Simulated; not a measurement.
According to the unnamed program at the PBEsol level (PAW), SrO in the rock salt structure (Fm-3m) relaxes to a = 5.122 Å. Sr has 6 nearest neighbours from 2.56 Å (octahedral); O has 6 nearest neighbours from 2.56 Å (octahedral). Its formation energy from the elements is -2.78 eV/atom, with no fitted shifts.

The Kohn–Sham gap is 3.20 eV (indirect). The valence maximum lies at Γ and the conduction minimum at X (3 equivalent valleys). HSE06 on the same cell gives 4.79 eV. Gap from PBEsol with spin–orbit coupling: 3.18 eV. Electrons at the band edge weigh 0.39, 0.39, 1.2 mₑ (principal values).

The bulk modulus is 93.8 GPa. The relaxed-ion elastic constants in GPa are C11 = 184, C12 = 48.8, C44 = 54.7. The elastic constants imply a Debye temperature near 439 K. Perturbation theory gives ε∞ = 3.87. Born charges are Sr +2.46, O -2.46 e.

Measured, for comparison: a (Å) 5.160 [room temperature; 300 K; as given in Juan A. Santana, Jaron T. Krogel, Paul R. C. Kent et al., The Journal of Chemical Physics (2016), arXiv:1608.06321] against 5.122; B₀ (GPa) 91.0 [room temperature; 300 K; as given in Juan A. Santana, Jaron T. Krogel, Paul R. C. Kent et al., The Journal of Chemical Physics (2016), arXiv:1608.06321] against 93.8; K_Hill (GPa) 91.2 [temperature not stated; as given in Cormac Toher, Corey Oses, Jose J. Plata et al., Physical Review Materials (2017), arXiv:1611.05714] against 93.8. The calculation is for a static lattice.

The PBEsol relaxation kept the symmetry of its start. The references are the lowest solids computed at this level, not always the standard phases (solids in place of the gases). Scalar-relativistic: spin–orbit coupling is off unless named, which matters more the heavier the elements.

Potentials: the later of the program's two PAW sets.
